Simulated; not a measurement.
# AlCO (sextet): one geometry, many settings

Aim: run AlCO (sextet) at one geometry under a spread of methods and options, and see what each costs and gives.

The runs use an electronic-structure code, Gaussian basis; the settings change from run to run.

28 further runs of the same task are left out: 2 for a known fault of the program, 8 that didn't finish, 18 set aside as unsound or not needed.

## Step 1: The system

The geometry is a PBE0/def2-TZVP stationary point (not a proven minimum) of the parent state, kept for this charge and spin.

3 atoms, charge 0, spin multiplicity 6.

Atoms are counted from 1 here; the program's logs count them from 0.

Bond lengths: Al1–C2 1.847 Å, C2–O3 1.158 Å. Angles: Al1–C2–O3 180.0°.

## Step 2: CCSD(T) on UHF/STO-3G

Input file in.yaml:

```yaml
crystal:
  periodic: [false, false, false]
  atoms:
    - {symbol: Al, position_ang: [0.000000, 0.000000, 1.617200]}
    - {symbol: C, position_ang: [0.000000, 0.000000, -0.229400]}
    - {symbol: O, position_ang: [0.000000, 0.000000, -1.387800]}
basis:
  gaussian: {orbitals: STO-3G, point_charges: [{charge: 1.00, position_ang: [2.546, 0.121, 0.535]}]}
magnetization: {spin_polarized: true, initial_magnetization: 5}
correlation: {method: ccsd_t, electrons: all, diis_vectors: 4}
```

The run is started by

```
> dft run in.yaml --threads 1 --pin off --events-out ev --progress --plain --max-ram 2393MiB
```

The log of the run, cut to the lines that bear on the results:

```text
Functional definition: HF
  name "HF"
  cite "Fock, Z. Phys. 61, 126 (1930) doi:10.1007/BF01340294"
  parent pbe
[...]
233 factors; integrals over basis functions are off by at most 3.8e-5 eV
[...]
mean field -9519.46592308 eV, -349.8339201476 hartree, gradient 7.6e-9 eV, S^2 8.770391; 15 other end points of the search recorded, 0 dependent functions left out
determinant -9519.46592308 eV, -349.8339201476 hartree, with singles and doubles -9521.08949093 eV, -349.8935851656 hartree
determinant -9519.46559470 eV, -349.8339080796 hartree, with singles and doubles -9521.09670789 eV, -349.8938503839 hartree
determinant -9519.44562259 eV, -349.8331741180 hartree, with singles and doubles -9520.99129722 eV, -349.8899766131 hartree
determinant -9519.16968892 eV, -349.8230337430 hartree, with singles and doubles -9520.82103243 eV, -349.8837194975 hartree
determinant -9518.95760333 eV, -349.8152397411 hartree, with singles and doubles -9520.51679848 eV, -349.8725391061 hartree
determinant -9517.07345519 eV, -349.7459985743 hartree, with singles and doubles -9519.33340509 eV, -349.8290502011 hartree
determinant -9516.69329811 eV, -349.7320280591 hartree, with singles and doubles -9519.00393301 eV, -349.8169423256 hartree
determinant -9519.46592308 eV, -349.8339201476 hartree, with singles and doubles -9521.10497151 eV, -349.8941540663 hartree
determinant -9519.46559470 eV, -349.8339080796 hartree, with singles and doubles -9521.10699373 eV, -349.8942283814 hartree
determinant -9519.44562259 eV, -349.8331741180 hartree, with singles and doubles -9520.99209845 eV, -349.8900060576 hartree
determinant -9519.16968892 eV, -349.8230337430 hartree, with singles and doubles -9520.84224208 eV, -349.8844989379 hartree
[...]
reference -9519.46559465 eV, -349.8339080780 hartree; 16, 11 occupied and 3, 8 virtual orbitals, 233 factors
second order -1.13098347 eV of doubles, -0.00000000 eV of singles
cycle   1  -1.64139292 eV  change    6.1e-6 eV  update   2.7e-4
[...]
cycle   4  -1.64139302 eV  change    3.5e-7 eV  update   3.0e-5
perturbative correction -0.04872998 eV, -0.0017907938 hartree
Total energy: -9521.15571766 eV, -349.8960189528 hartree
```

Wall time 2.5 s (1 thread of Arm Neoverse V2, shared host).

From the report: ⟨S²⟩ of the determinant 8.770 (pure sextet: 8.75); correlation -1.6901 eV; T1 0.016; largest double amplitude 0.11.

## Step 3: CCSD(T)/cc-pVDZ

Input file in.yaml:

```yaml
crystal:
  periodic: [false, false, false]
  atoms:
    - {symbol: Al, position_ang: [0.000000, 0.000000, 1.617200]}
    - {symbol: C, position_ang: [0.000000, 0.000000, -0.229400]}
    - {symbol: O, position_ang: [0.000000, 0.000000, -1.387800]}
basis:
  gaussian: {orbitals: cc-pVDZ}
magnetization: {spin_polarized: false, initial_magnetization: 5}
hamiltonian: {xc: {name: PBE0}}
correlation: {method: ccsd_t, electrons: outside_noble_gas}
output: {forces: true}
```

Same command.

The log of the run, cut to the lines that bear on the results:

```text
Functional definition: PBE0
  name "PBE0"
  cite "Adamo & Barone, J. Chem. Phys. 110, 6158 (1999) doi:10.1063/1.478522"
  cite "Perdew, Burke & Ernzerhof, Phys. Rev. Lett. 77, 3865 (1996) doi:10.1103/PhysRevLett.77.3865"
  parent pbe
[...]
444 factors; integrals over basis functions are off by at most 1.3e-3 eV
[...]
mean field -9663.04455251 eV, -355.1103374579 hartree, gradient 6.7e-6 eV, S^2 8.750000; 5 other end points of the search recorded, 0 dependent functions left out
[...]
7 core orbitals not correlated: weight in the atoms' cores, before any rotation towards them, 1.000 or more for the frozen orbitals, at most 0.000 for the correlated occupied ones
reference -9641.69861514 eV, -354.3258887284 hartree; 9, 4 occupied and 30, 35 virtual orbitals, 444 factors
second order -6.73429955 eV of doubles, -0.34617463 eV of singles
cycle   1  -7.41260701 eV  change   -3.3e-1 eV  update   6.2e-2
[...]
cycle  18  -7.64463691 eV  change   -1.8e-8 eV  update   2.4e-7
perturbative correction -0.20488614 eV, -0.0075294269 hartree
[...]
Total energy: -9649.54813820 eV, -354.6143533800 hartree
Atom 0 at     0.000000     0.000000     1.617200 Å, force    -0.000000    -0.000000     1.957331 eV/Å
Atom 1 at     0.000000     0.000000    -0.229400 Å, force    -0.000000     0.000000    17.080074 eV/Å
Atom 2 at     0.000000     0.000000    -1.387800 Å, force    -0.000000    -0.000000   -19.037406 eV/Å
Dipole moment:     0.000000     0.000000    -0.340780 e Å
```

It took 8.5 s on 1 thread of Arm Neoverse V2, shared host.

From the report: correlation -7.8495 eV; T1 0.016; largest double amplitude 0.05. The orbitals are Kohn-Sham ones, so correlation energy and T1 don't compare with those on Hartree-Fock orbitals.

## Step 4: CASSCF(11,8)/cc-pVDZ

Changes to in.yaml since step 3:

```diff
@@ -9,4 +9,3 @@
 magnetization: {spin_polarized: false, initial_magnetization: 5}
-hamiltonian: {xc: {name: PBE0}}
-correlation: {method: ccsd_t, electrons: outside_noble_gas}
+correlation: {active_space: {window: {electrons: 11, orbitals: 8}}}
 output: {forces: true}
```

Launched as before.

The log of the run, cut to the lines that bear on the results:

```text
Functional definition: HF
  name "HF"
  cite "Fock, Z. Phys. 61, 126 (1930) doi:10.1007/BF01340294"
  parent pbe
[...]
444 factors; integrals over basis functions are off by at most 1.3e-3 eV
[...]
mean field -9641.98795357 eV, -354.3365217195 hartree, gradient 2.5e-6 eV, S^2 8.750000; 11 other end points of the search recorded, 0 dependent functions left out
reference -9641.98795357 eV, -354.3365217195 hartree; 16, 11 occupied and 30, 35 virtual orbitals, 444 factors
state -9642.00195510 eV, -354.3370362662 hartree
[...]
Total energy: -9642.00195510 eV, -354.3370362662 hartree
Atom 0 at     0.000000     0.000000     1.617200 Å, force     0.000000    -0.000000     1.379918 eV/Å
Atom 1 at     0.000000     0.000000    -0.229400 Å, force    -0.000000     0.000000    16.575629 eV/Å
Atom 2 at     0.000000     0.000000    -1.387800 Å, force     0.000000    -0.000000   -17.955547 eV/Å
Dipole moment:     0.000000    -0.000000    -0.184663 e Å
```

Run time: 3.8 s. Hardware: 1 thread of Arm Neoverse V2, shared host.

From the report: 56 determinants; active occupations 2.00, 2.00, 2.00, 1.00, 1.00, 1.00, 1.00, 1.00.

## Step 5: CCSDT(Q)/B on UHF/STO-3G

Input file in.yaml:

```yaml
crystal:
  periodic: [false, false, false]
  atoms:
    - {symbol: Al, position_ang: [0.000000, 0.000000, 1.617200]}
    - {symbol: C, position_ang: [0.000000, 0.000000, -0.229400]}
    - {symbol: O, position_ang: [0.000000, 0.000000, -1.387800]}
basis:
  gaussian: {orbitals: STO-3G, point_charges: [{charge: -0.50, position_ang: [3.450, 0.052, 0.812]}]}
magnetization: {spin_polarized: true, initial_magnetization: 5}
correlation: {method: ccsdt_q_b, electrons: outside_noble_gas}
```

The command is unchanged.

The log of the run, cut to the lines that bear on the results:

```text
Functional definition: HF
  name "HF"
  cite "Fock, Z. Phys. 61, 126 (1930) doi:10.1007/BF01340294"
  parent pbe
[...]
320 factors; integrals over basis functions are off by at most 5.1e-8 eV
[...]
mean field -9519.25076484 eV, -349.8260132281 hartree, gradient 2.1e-8 eV, S^2 8.771641; 19 other end points of the search recorded, 0 dependent functions left out
determinant -9519.25076484 eV, -349.8260132281 hartree, with singles and doubles -9520.68514417 eV, -349.8787256962 hartree
determinant -9519.17454583 eV, -349.8232122312 hartree, with singles and doubles -9520.52790505 eV, -349.8729472650 hartree
determinant -9519.15648928 eV, -349.8225486649 hartree, with singles and doubles -9520.60052542 eV, -349.8756160142 hartree
determinant -9519.02020602 eV, -349.8175403477 hartree, with singles and doubles -9520.37760238 eV, -349.8674237437 hartree
[...]
determinant -9519.17454583 eV, -349.8232122312 hartree, with singles and doubles -9520.52948310 eV, -349.8730052574 hartree
determinant -9519.15648928 eV, -349.8225486649 hartree, with singles and doubles -9520.61535009 eV, -349.8761608110 hartree
determinant -9519.02020602 eV, -349.8175403477 hartree, with singles and doubles -9520.38019916 eV, -349.8675191737 hartree
7 core orbitals not correlated: weight in the atoms' cores, before any rotation towards them, 1.000 or more for the frozen orbitals, at most 0.000 for the correlated occupied ones
reference -9519.25076484 eV, -349.8260132281 hartree; 9, 4 occupied and 3, 8 virtual orbitals, 320 factors
second order -0.93499865 eV of doubles, -0.00000000 eV of singles
cycle   1  -1.18224685 eV  change   -2.5e-1 eV  update   6.0e-2
[...]
cycle  38  -1.57719406 eV  change   -4.0e-7 eV  update   3.0e-7
perturbative correction -0.00757313 eV, -0.0002783074 hartree
WARN: these amplitudes may be one of several solutions (largest doubles amplitude 0.66, level shift 0.00 eV)
Total energy: -9520.83553203 eV, -349.8842523480 hartree
```

Wall time 2.9 s (1 thread of Arm Neoverse V2, shared host).

From the report: ⟨S²⟩ of the determinant 8.772 (pure sextet: 8.75); correlation -1.5848 eV; T1 0.026; largest double amplitude 0.66. The report flags that the cluster equations may have other roots.

## Step 6: CCSD/cc-pVDZ

Input file in.yaml:

```yaml
crystal:
  periodic: [false, false, false]
  atoms:
    - {symbol: Al, position_ang: [0.000000, 0.000000, 1.617200]}
    - {symbol: C, position_ang: [0.000000, 0.000000, -0.229400]}
    - {symbol: O, position_ang: [0.000000, 0.000000, -1.387800]}
basis:
  gaussian: {orbitals: cc-pVDZ, fitting: {mean_field: def2-universal-jkfit}}
magnetization: {spin_polarized: false, initial_magnetization: 5}
hamiltonian: {xc: {name: B3LYP}}
correlation: {method: ccsd, electrons: outside_noble_gas}
```

The command is unchanged.

The log of the run, cut to the lines that bear on the results:

```text
Functional definition: B3LYP
  name "B3LYP"
  cite "Stephens, Devlin, Chabalowski & Frisch, J. Phys. Chem. 98, 11623 (1994) doi:10.1021/j100096a001"
  cite "Becke, Phys. Rev. A 38, 3098 (1988) doi:10.1103/PhysRevA.38.3098"
  cite "Lee, Yang & Parr, Phys. Rev. B 37, 785 (1988) doi:10.1103/PhysRevB.37.785"
  cite "Vosko, Wilk & Nusair, Can. J. Phys. 58, 1200 (1980) doi:10.1139/p80-159"
[...]
280 factors; integrals over basis functions are off by at most 8.9e-2 eV
[...]
mean field -9669.70056831 eV, -355.3549415271 hartree, gradient 5.3e-7 eV, S^2 8.750000; 8 other end points of the search recorded, 0 dependent functions left out
[...]
7 core orbitals not correlated: weight in the atoms' cores, before any rotation towards them, 1.000 or more for the frozen orbitals, at most 0.000 for the correlated occupied ones
reference -9641.63228316 eV, -354.3234510732 hartree; 9, 4 occupied and 30, 35 virtual orbitals, 280 factors
second order -6.75578113 eV of doubles, -0.38367320 eV of singles
cycle   1  -7.46116504 eV  change   -3.2e-1 eV  update   6.1e-2
[...]
cycle  13  -7.69226267 eV  change    1.9e-6 eV  update   1.3e-5
Total energy: -9649.32454583 eV, -354.6061365123 hartree
```

Wall time 4.4 s (1 thread of Arm Neoverse V2, shared host).

From the report: correlation -7.6923 eV; T1 0.017; largest double amplitude 0.05. The orbitals are Kohn-Sham ones, so correlation energy and T1 don't compare with those on Hartree-Fock orbitals.

## Step 7: CCSDTQ/STO-3G

Input file in.yaml:

```yaml
crystal:
  periodic: [false, false, false]
  atoms:
    - {symbol: Al, position_ang: [0.000000, 0.000000, 1.617200]}
    - {symbol: C, position_ang: [0.000000, 0.000000, -0.229400]}
    - {symbol: O, position_ang: [0.000000, 0.000000, -1.387800]}
basis:
  gaussian: {orbitals: STO-3G}
magnetization: {spin_polarized: false, initial_magnetization: 5}
hamiltonian: {xc: {name: PBE}}
correlation: {method: ccsdtq, electrons: outside_noble_gas}
scf: {lower_state_search: full}
```

Launched as before.

The log of the run, cut to the lines that bear on the results:

```text
Functional definition: PBE
  name "PBE"
  cite "Perdew, Burke & Ernzerhof, Phys. Rev. Lett. 77, 3865 (1996) doi:10.1103/PhysRevLett.77.3865"
  parent pbe
[...]
320 factors; integrals over basis functions are off by at most 5.1e-8 eV
[...]
mean field -9536.73169232 eV, -350.4684254639 hartree, gradient 2.0e-6 eV, S^2 8.750000; 23 other end points of the search recorded, 0 dependent functions left out
[...]
7 core orbitals not correlated: weight in the atoms' cores, before any rotation towards them, 0.999 or more for the frozen orbitals, at most 0.000 for the correlated occupied ones
reference -9518.35273174 eV, -349.7930111201 hartree; 9, 4 occupied and 3, 8 virtual orbitals, 320 factors
second order -1.34788167 eV of doubles, -0.37634341 eV of singles
cycle   1  -1.89756515 eV  change   -1.8e-1 eV  update   5.8e-2
[...]
cycle  42  -2.33794427 eV  change   -2.2e-7 eV  update   1.4e-6
WARN: these amplitudes may be one of several solutions (largest doubles amplitude 1.01, level shift 0.00 eV)
Total energy: -9520.69067600 eV, -349.8789289873 hartree
```

Wall time 40 s (1 thread of Arm Neoverse V2, shared host).

From the report: correlation -2.3379 eV; T1 0.035; largest double amplitude 1.01. The orbitals are Kohn-Sham ones, so correlation energy and T1 don't compare with those on Hartree-Fock orbitals. The report flags that the cluster equations may have other roots.

## Step 8: CISD/cc-pVDZ

Input file in.yaml:

```yaml
crystal:
  periodic: [false, false, false]
  atoms:
    - {symbol: Al, position_ang: [0.000000, 0.000000, 1.617200]}
    - {symbol: C, position_ang: [0.000000, 0.000000, -0.229400]}
    - {symbol: O, position_ang: [0.000000, 0.000000, -1.387800]}
basis:
  gaussian: {orbitals: cc-pVDZ, point_charges: [{charge: -1.00, position_ang: [4.841, 0.974, 0.197]}]}
magnetization: {spin_polarized: false, initial_magnetization: 5}
correlation: {active_space: {ras: {orbitals: [4, 5, 30], electrons: 13, max_holes: 2, max_particles: 2}, fixed_orbitals: true}}
output: {forces: true}
```

Launched as before.

The log of the run, cut to the lines that bear on the results:

```text
Functional definition: HF
  name "HF"
  cite "Fock, Z. Phys. 61, 126 (1930) doi:10.1007/BF01340294"
  parent pbe
[...]
444 factors; integrals over basis functions are off by at most 1.3e-3 eV
[...]
mean field -9642.09876848 eV, -354.3405940923 hartree, gradient 3.1e-8 eV, S^2 8.750000; 14 other end points of the search recorded, 0 dependent functions left out
reference -9642.09876848 eV, -354.3405940923 hartree; 16, 11 occupied and 30, 35 virtual orbitals, 444 factors
state -9649.05673834 eV, -354.5962947683 hartree
[...]
Total energy: -9649.05673834 eV, -354.5962947683 hartree
Atom 0 at     0.000000     0.000000     1.617200 Å, force     0.077619     0.015617     1.577902 eV/Å
Atom 1 at     0.000000     0.000000    -0.229400 Å, force    -0.138231    -0.027812    17.324938 eV/Å
Atom 2 at     0.000000     0.000000    -1.387800 Å, force     0.124974     0.025144   -18.896874 eV/Å
Dipole moment:     0.177272     0.035667    -0.299891 e Å
```

Wall time 33 s (1 thread of Arm Neoverse V2, shared host).

From the report: 723,441 determinants.

## Step 9: MP2 on UHF/6-31G*

Input file in.yaml:

```yaml
crystal:
  periodic: [false, false, false]
  atoms:
    - {symbol: Al, position_ang: [0.000000, 0.000000, 1.617200]}
    - {symbol: C, position_ang: [0.000000, 0.000000, -0.229400]}
    - {symbol: O, position_ang: [0.000000, 0.000000, -1.387800]}
basis:
  gaussian: {orbitals: "6-31G*"}
magnetization: {spin_polarized: true, initial_magnetization: 5}
correlation: {method: mp2, electrons: outside_noble_gas}
output: {forces: true}
```

Same command.

The log of the run, cut to the lines that bear on the results:

```text
Functional definition: HF
  name "HF"
  cite "Fock, Z. Phys. 61, 126 (1930) doi:10.1007/BF01340294"
  parent pbe
[...]
437 factors; integrals over basis functions are off by at most 6.1e-4 eV
[...]
mean field -9641.61893295 eV, -354.3229604617 hartree, gradient 2.4e-6 eV, S^2 8.769498; 9 other end points of the search recorded, 0 dependent functions left out
7 core orbitals not correlated: weight in the atoms' cores, before any rotation towards them, 1.000 or more for the frozen orbitals, at most 0.000 for the correlated occupied ones
reference -9641.61893295 eV, -354.3229604617 hartree; 9, 4 occupied and 33, 38 virtual orbitals, 437 factors
second order -6.17345894 eV of doubles, -0.00000000 eV of singles
[...]
Total energy: -9647.79239188 eV, -354.5498308932 hartree
Atom 0 at     0.000000     0.000000     1.617200 Å, force     0.000000     0.000000     1.348570 eV/Å
Atom 1 at     0.000000     0.000000    -0.229400 Å, force     0.000000    -0.000000    17.748910 eV/Å
Atom 2 at     0.000000     0.000000    -1.387800 Å, force    -0.000000     0.000000   -19.097480 eV/Å
Dipole moment:     0.000000     0.000000    -0.254765 e Å
```

Run time: 1.7 s. Hardware: 1 thread of Arm Neoverse V2, shared host.

From the report: ⟨S²⟩ of the determinant 8.769 (pure sextet: 8.75).

## Step 10: HF/cc-pVDZ

Changes to in.yaml since step 9:

```diff
@@ -7,5 +7,6 @@
 basis:
-  gaussian: {orbitals: "6-31G*"}
+  gaussian: {orbitals: cc-pVDZ}
 magnetization: {spin_polarized: true, initial_magnetization: 5}
-correlation: {method: mp2, electrons: outside_noble_gas}
-output: {forces: true}
+hamiltonian: {xc: hf}
+accuracy: high
+output: {orbitals: {seedname: orbitals}}
```

Launched as before.

The log of the run:

```text
Functional definition: HF
  name "HF"
  cite "Fock, Z. Phys. 61, 126 (1930) doi:10.1007/BF01340294"
  parent pbe
  exchange = exact_x
  correlation = 0
894 factors; integrals over basis functions are off by at most 3.4e-9 eV
mean field evaluation 1: about -9639.9865 eV, gradient 1.4e1 eV
mean field evaluation 2: about -9639.9939 eV, gradient 1.4e1 eV
mean field evaluation 4: about -9641.9320 eV, gradient 2.5e0 eV
mean field evaluation 8: about -9642.0501 eV, gradient 1.1e-1 eV
mean field evaluation 16: about -9642.0834 eV, gradient 4.4e-1 eV
mean field evaluation 32: about -9642.0408 eV, gradient 3.0e-2 eV
mean field evaluation 64: about -9642.0340 eV, gradient 3.1e0 eV
mean field evaluation 96: about -9642.0504 eV, gradient 6.8e-3 eV
mean field -9642.26121699 eV, -354.3465639649 hartree, gradient 7.9e-9 eV, S^2 8.769225; 3 other end points of the search recorded, 0 dependent functions left out
reference -9642.26121699 eV, -354.3465639649 hartree; 16, 11 occupied and 30, 35 virtual orbitals, 894 factors
Total energy: -9642.26121699 eV, -354.3465639649 hartree
```

Run time: 1.4 s. Hardware: 1 thread of Arm Neoverse V2, shared host.

From the report: ⟨S²⟩ of the determinant 8.769 (pure sextet: 8.75).

## Step 11: The runs in one table

 † marks a result that the program doubts.

| level | correlated | functions | energy (eV) | time |
| --- | --- | --- | --- | --- |
| CCSD(T) on UHF/STO-3G (beside a point charge) | all | 19 | -9521.1557 | 2.5 s |
| CCSD(T)/cc-pVDZ (on PBE0 orbitals) | outside noble gas | 46 | -9649.5481 | 8.5 s |
| CASSCF(11,8)/cc-pVDZ |  | 46 | -9642.0020 | 3.8 s |
| CCSDT(Q)/B on UHF/STO-3G (beside a point charge) † | outside noble gas | 19 | -9520.8355 | 2.9 s |
| CCSD/cc-pVDZ (on B3LYP orbitals) | outside noble gas | 46 | -9649.3245 | 4.4 s |
| CCSDTQ/STO-3G (on PBE orbitals) † | outside noble gas | 19 | -9520.6907 | 40 s |
| CISD/cc-pVDZ (beside a point charge) | outside noble gas | 46 | -9649.0567 | 33 s |
| MP2 on UHF/6-31G* | outside noble gas | 49 | -9647.7924 | 1.7 s |
| HF/cc-pVDZ |  | 46 | -9642.2612 | 1.4 s |

## Step 12: Outcome

| quantity | value |
| --- | --- |
| runs | 9 |
| quickest | HF/cc-pVDZ, 1.4 s |
| slowest | CCSDTQ/STO-3G (on PBE orbitals) †, 40 s |

Total energies in different bases, with other cores or another treatment of relativity can't be set against each other. CCSDTQ/STO-3G (on PBE orbitals) † took 30 times as long as HF/cc-pVDZ; the jobs differ in more than the method.
